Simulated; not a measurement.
**TaRh$_{3}$, first-principles data**

TaRh3:
Space group Pm-3m (No. 221); a = b = c = 3.846 Å, α = β = γ = 90.00°

```
atom  site  symmetry       x       y       z
----  ----  --------  ------  ------  ------
Ta      1a      m-3m  0.0000  0.0000  0.0000
Rh      3c    4/mm.m  0.0000  0.5000  0.5000
```

Space group Pm-3m (No. 221), Cu3Au type; conventional cell a = b = c = 3.846 Å, α = β = γ = 90.00°.

Method: PBEsol (plane waves, PAW). The cell and atoms are relaxed at this level. Other levels are named where they apply.

**Cell and energy**

```
Property                                                        Result
-----------------------------------------------------  ---------------
Volume per atom                                               14.22 Å³
Density                                                    14.29 g/cm³
Formation energy from the elements (no fitted shifts)  -60 kJ/mol-atom
```

**Electronic structure**

```
Quantity                                                                    Result
------------------------------------  --------------------------------------------
Electronic character                                             metallic (no gap)
Density of states at the Fermi level  0.49 states/eV per atom (mean over ±0.08 eV)
Gap with spin–orbit coupling                                       none (metallic)
```

**Mechanics**

```
Quantity                                                                       Value
--------------------------------------------  --------------------------------------
Bulk modulus (Birch–Murnaghan fit)                                           292 GPa
Pressure derivative B′                                                           4.7
Elastic constants (relaxed ions, GPa)                C11 = 460, C12 = 209, C44 = 210
Mechanical stability                          stable (all eigenvalues of C positive)
Hill bulk and shear moduli                                           293 and 171 GPa
Young's modulus                                                              428 GPa
Poisson's ratio                                                                 0.26
Debye temperature from the elastic constants                                   472 K
```

**Phonons**

```
Item                                           Result
-----------------------------  ----------------------
Highest zone-centre frequency                229 cm⁻¹
Zone-centre stability          no imaginary mode at Γ
```

Measured values beside these (the calculation is for a static lattice, so differences also hold thermal and zero-point effects unless the basis says static lattice):

| quantity | measured | PBEsol | basis and source |
|---|---|---|---|
| ΔH_f (eV/atom) | -0.15 | -0.62 | room temperature; 298 K; as given in Amanda Wang, Ryan Kingsbury, Matthew McDermott et al., Scientific Reports (2021), doi:10.1038/s41598-021-94550-5 |

The workflow started from a Materials Project entry (that database holds measured and hypothetical structures alike); the Crystallography Open Database files this formula in space group No. 221, but the cells were not matched. Its standing as an ambient phase is unchecked. The PBEsol relaxation kept the symmetry of its start. No spin polarisation was allowed. As this level gives no gap, shear constants depend on the k-mesh and smearing (Fermi–Dirac, 0.1 eV here). As this level gives no gap, phonon frequencies hold no LO–TO term and depend on the k-mesh and smearing (Fermi–Dirac, 0.1 eV here). The references are the lowest solids computed at this level, not always the standard phases. Spin–orbit coupling is left out wherever it is not named.

Potentials: the later of the program's two PAW sets.
